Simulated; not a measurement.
Problem. CdF₂ (fluorite, Fm-3m) is relaxed with the unnamed program at the PBE level (PAW). What lattice parameters of the conventional cell result?

Solution. a = 5.481 Å.

Problem. Is it a metal or does it have a gap at this level?

Solution. A gap of 2.92 eV, indirect.

Measured, for comparison: gap (eV) 7.80 [indirect W–Γ; temperature not stated; as given in Giancarlo Cappellini, Jürgen Furthmüller, Emiliano Cadelano et al., Physical Review B (2013), arXiv:1302.2571] against 2.92 (no spin–orbit coupling). The calculation is for a static lattice.

The cell was relaxed with PBE under the symmetry of its start. Spin–orbit coupling is left out wherever it is not named.

Potentials: the later of the program's two PAW sets.
